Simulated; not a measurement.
# C₃H₄N₂O: trial inputs and their diagnosis

3 inputs were typed for C₃H₄N₂O. Each is run as it stands; the log then has to tell whether the result can be used.

Method: the settings change from run to run; program: unnamed code, Gaussian basis.

**1. The molecule**

The structure was relaxed beforehand with PBE0-D4 in a triple-zeta def2 set.

SMILES `NC1=NC=C1O`, 10 atoms, charge 0, spin multiplicity 1.

Atoms are counted from 1 here; the program's logs count them from 0.

Bond lengths: N1–C2 1.334 Å, N1–H7 1.006 Å, N1–H8 1.002 Å, C2–N3 1.288 Å, C2–C5 1.523 Å, N3–C4 1.540 Å, C4–C5 1.328 Å, C4–H9 1.079 Å, C5–O6 1.342 Å, O6–H10 0.963 Å. Angles: C2–N1–H7 119.4°, C2–N1–H8 120.2°, H7–N1–H8 119.0°, N1–C2–N3 132.1°, N1–C2–C5 132.4°, N3–C2–C5 95.5°, C2–N3–C4 86.1°, N3–C4–C5 93.1°, N3–C4–H9 127.1°, C5–C4–H9 139.8°, C2–C5–C4 85.4°, C2–C5–O6 131.8°, C4–C5–O6 142.8°, C5–O6–H10 109.3°.

**2. Input 1**

Contents of in.yaml:

```yaml
crystal:
  periodic: [false, false, false]
  atoms:
    - {symbol: N, position_ang: [-0.037667, -1.756640, -0.653584]}
    - {symbol: C, position_ang: [0.088720, -0.704952, 0.157556]}
    - {symbol: N, position_ang: [0.399565, -0.608536, 1.404117]}
    - {symbol: C, position_ang: [0.279057, 0.913798, 1.206964]}
    - {symbol: C, position_ang: [-0.042832, 0.794731, -0.076091]}
    - {symbol: O, position_ang: [-0.351727, 1.506344, -1.171455]}
    - {symbol: H, position_ang: [0.038492, -2.685221, -0.274167]}
    - {symbol: H, position_ang: [-0.403653, -1.637668, -1.579215]}
    - {symbol: H, position_ang: [0.435426, 1.681331, 1.949152]}
    - {symbol: H, position_ang: [-0.322280, 2.445813, -0.960377]}
basis:
  gaussian: {orbitals: def2-TZVPP, final_grid: {core_spheres: 1, valence_spheres: 1, degree: 5}}
magnetization: {spin_polarized: true, initial_magnetization: 2}
hamiltonian: {xc: {name: r2SCAN}}
output: {forces: true}
```

Command:

```bash
$ dft run in.yaml --threads 4 --pin off --events-out ev --progress --plain --max-ram 10444MiB
```

Standard output, shortened:

```text
Functional definition: r2SCAN
  name "r2SCAN"
  cite "Furness, Kaplan, Ning, Perdew & Sun, J. Phys. Chem. Lett. 11, 8208 (2020) doi:10.1021/acs.jpclett.0c02405"
  cite "Furness, Kaplan, Ning, Perdew & Sun, J. Phys. Chem. Lett. 11, 9248 (2020) doi:10.1021/acs.jpclett.0c03077"
  parent r2scan
[...]
1237 factors; their error is unknown
[...]
mean field -8167.86048872 eV, -300.1633365857 hartree, gradient 2.4e-5 eV, S^2 2.022625; 4 other end points of the search recorded, 0 dependent functions left out
[...]
reference -8167.86052897 eV, -300.1633380650 hartree; 23, 21 occupied and 219, 221 virtual orbitals, 1237 factors
Total energy: -8167.86052897 eV, -300.1633380650 hartree
Atom 0 at    -0.037667    -1.756640    -0.653584 Å, force     1.209516    11.632554    10.151488 eV/Å
Atom 1 at     0.088720    -0.704952     0.157556 Å, force     1.323946     0.377251     3.190659 eV/Å
Atom 2 at     0.399565    -0.608536     1.404117 Å, force    -6.886296    10.909925   -24.840421 eV/Å
Atom 3 at     0.279057     0.913798     1.206964 Å, force    -1.916753    -5.206297    -7.617053 eV/Å
Atom 4 at    -0.042832     0.794731    -0.076091 Å, force     3.384602   -12.944419    10.659410 eV/Å
Atom 5 at    -0.351727     1.506344    -1.171455 Å, force     2.999878     5.513689    12.881035 eV/Å
Atom 6 at     0.038492    -2.685221    -0.274167 Å, force    -1.691543    10.188368    -5.177547 eV/Å
Atom 7 at    -0.403653    -1.637668    -1.579215 Å, force     3.257750    -2.358082    10.702520 eV/Å
Atom 8 at     0.435426     1.681331     1.949152 Å, force    -1.253124    -7.463521    -6.069142 eV/Å
Atom 9 at    -0.322280     2.445813    -0.960377 Å, force    -0.427976   -10.649468    -3.880949 eV/Å
Dipole moment:    -0.221308     0.396237    -0.422806 e Å
```

Wall time 9 s (4 threads of Arm Neoverse V2, shared host); peak memory 0.58 GiB.

What is wrong: It ended without an error, which proves nothing about the input. The integration grid is far too coarse. It also asks for charge 0 and multiplicity 3, another species or state than the molecule above. Its energy carries the error of the grid. To mend it, drop final_grid and take the default grid, and set charge and spin to those of the species named.

**3. Input 2**

Contents of in.yaml:

```yaml
crystal:
  periodic: [false, false, false]
  atoms:
    - {symbol: N, position_ang: [-0.020530, -1.779787, -0.663542]}
    - {symbol: C, position_ang: [0.161683, -0.680233, -0.004920]}
    - {symbol: N, position_ang: [0.427852, -0.514212, 1.291880]}
    - {symbol: C, position_ang: [0.414678, 0.903342, 1.318182]}
    - {symbol: C, position_ang: [0.100061, 0.644618, -0.200547]}
    - {symbol: O, position_ang: [-0.244229, 1.570736, -1.071485]}
    - {symbol: H, position_ang: [0.198879, -2.507909, -0.307775]}
    - {symbol: H, position_ang: [-0.310163, -1.635700, -1.621910]}
    - {symbol: H, position_ang: [0.425691, 1.649331, 2.017937]}
    - {symbol: H, position_ang: [-0.373239, 2.520739, -0.993308]}
basis:
  gaussian: {orbitals: "6-31++G**", final_grid: {core_spheres: 20, valence_spheres: 16, degree: 47}}
hamiltonian: {xc: {name: B3LYP-D3}}
scf: {lower_state_search: off}
output: {forces: true}
```

The command is unchanged.

Standard output:

```text
Error: YAML parse error: error: line 16 column 19: hamiltonian.xc: no functional is named "B3LYP-D3"; the names, which are not case-sensitive, are SVWN5, SPW92, PBE, PBE0, PBEsol, revPBE, revPBE0, RPBE, rPW86-PBE, HSE06, wPBEh, LC-wPBE, HISS, HF, BLYP, B3LYP, B3LYP5, BHLYP, CAM-B3LYP, r2SCAN, r2SCANh, r2SCAN0, r2SCAN50, B97, wB97, wB97X, wB97X-V, B97M-V, wB97M-V, B2PLYP, B2GP-PLYP, PBE0-DH, PBE-QIDH
  --> <input>:16:19
   |
14 | basis:
15 |   gaussian: {orbitals: "6-31++G**", final_grid: {core_spheres: 20, valence_spheres:…
16 | hamiltonian: {xc: {name: B3LYP-D3}}
   |                   ^ hamiltonian.xc: no functional is named "B3LYP-D3"; the names, which are not case-sensitive, are SVWN5, SPW92, PBE, PBE0, PBEsol, revPBE, revPBE0, RPBE, rPW86-PBE, HSE06, wPBEh, LC-wPBE, HISS, HF, BLYP, B3LYP, B3LYP5, BHLYP, CAM-B3LYP, r2SCAN, r2SCANh, r2SCAN0, r2SCAN50, B97, wB97, wB97X, wB97X-V, B97M-V, wB97M-V, B2PLYP, B2GP-PLYP, PBE0-DH, PBE-QIDH
17 | scf: {lower_state_search: off}
18 | output: {forces: true}
   |
```

It took 0.05 s on 4 threads of Arm Neoverse V2, shared host.

What is wrong: The program refused the input. The method's name isn't one that the program takes here. Its coordinates are also moved off the relaxed structure (shortest distance 0.84 Å, against 0.96 Å), and have to be restored too. Cure: name a functional that the program knows.

**4. Input 3**

Contents of in.yaml:

```yaml
crystal:
  periodic: [false, false, false]
  atoms:
    - {symbol: N, position_ang: [-0.037667, -1.756640, -0.653584]}
    - {symbol: C, position_ang: [0.088720, -0.704952, 0.157556]}
    - {symbol: N, position_ang: [0.399565, -0.608536, 1.404117]}
    - {symbol: C, position_ang: [0.279057, 0.913798, 1.206964]}
    - {symbol: C, position_ang: [-0.042832, 0.794731, -0.076091]}
    - {symbol: O, position_ang: [-0.351727, 1.506344, -1.171455]}
    - {symbol: H, position_ang: [0.038492, -2.685221, -0.274167]}
    - {symbol: H, position_ang: [-0.403653, -1.637668, -1.579215]}
    - {symbol: H, position_ang: [0.435426, 1.681331, 1.949152]}
    - {symbol: H, position_ang: [-0.322280, 2.445813, -0.960377]}
basis:
  gaussian: {orbitals: cc-pVTZ-DK}
magnetization: {spin_polarized: true, initial_magnetization: 2}
hamiltonian: {xc: {name: HF}}
correlation: {method: mp2, frozen_orbitals: {N: 0}}
scf: {lower_state_search: light}
output: {forces: true}
```

Launched as before.

Standard output:

```text
Functional definition: HF
  name "HF"
  cite "Fock, Z. Phys. 61, 126 (1930) doi:10.1007/BF01340294"
  parent pbe
  exchange = exact_x
  correlation = 0
Error: "frozen_orbitals" has no count for C
```

Run time: 0.05 s. Hardware: 4 threads of Arm Neoverse V2, shared host.

Diagnosis: The program refused the input. Frozen orbitals are typed for one element alone, and the program wants a count for each. It also asks for charge 0 and multiplicity 3, another species or state than the molecule above. Cure: leave frozen_orbitals out, or give every element a count that its core really has, and set charge and spin to those of the species named.

**5. How the tries ended**

```
input               level      ended                                                                                    cause    time
    1   r2SCAN/def2-TZVPP  converged                                                   the integration grid is far too coarse     9 s
    2  B3LYP-D3/6-31++G**    refused                                  the method's name isn't one that the program takes here  0.05 s
    3      MP2/cc-pVTZ-DK    refused  frozen orbitals are typed for one element alone, and the program wants a count for each  0.05 s
```

1 converged, 2 refused. A refusal costs next to no computing time. The dangerous case is the input that converges on a wrong geometry, charge, spin, basis or grid: often only a look at the input shows it.
